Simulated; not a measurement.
In plane-wave PAW r²SCAN, Bi in the A7 (α-As type) structure (R-3m) relaxes to a = 4.535 Å, c = 12.372 Å.

Electronic character: no gap, with almost no states at the Fermi level (zero-gap or semimetallic). HSE06 on the same cell gives 0.09 eV (a hybrid on a coarse mesh can open a false gap in a semimetal). Gap from r²SCAN with spin–orbit coupling: none (metallic).

An equation-of-state fit gives a bulk modulus of 24.4 GPa. The relaxed-ion elastic constants in GPa are C11 = 69.6, C12 = 25.6, C13 = 19.9, C14 = -6.9, C33 = 25.5, C44 = 10.4. The elastic constants imply a Debye temperature near 117 K. The highest mode at Γ lies at 114 cm⁻¹.

Measured, for comparison: V (Å³/atom) 35.13 [static lattice; 0 K; as given in K. Lejaeghere, V. Van Speybroeck, G. Van Oost et al., Critical reviews in solid state and materials sciences (2013), arXiv:1204.2733] against 36.72; B₀ (GPa) 32.1 [static lattice; 0 K; as given in K. Lejaeghere, V. Van Speybroeck, G. Van Oost et al., Critical reviews in solid state and materials sciences (2013), arXiv:1204.2733] against 24.4; C11 (GPa) 69.3 [0 K or low temperature; 4 K; as given in B. Arnaud, S. Lebègue, G. Raffy, Physical review. B. (2016), arXiv:1602.08959] against 69.6. The calculation is for a static lattice.

The cell was relaxed with r²SCAN under the symmetry of its start; of distortions, only those at the zone centre were tested. As this level gives no gap, shear constants depend on the k-mesh and smearing (Fermi–Dirac, 0.1 eV here). As this level gives no gap, phonon frequencies hold no LO–TO term and depend on the k-mesh and smearing (Fermi–Dirac, 0.1 eV here). Axis ratios of metals converge slowly with the k-mesh, so a and c are less sure than the volume. Scalar-relativistic: spin–orbit coupling is off unless named, which matters more the heavier the elements.

Potentials: the earlier of the program's two PAW sets. The files were generated under PBE; for other functionals the program regenerates the frozen cores, and for LDA and PBEsol the local potential too.
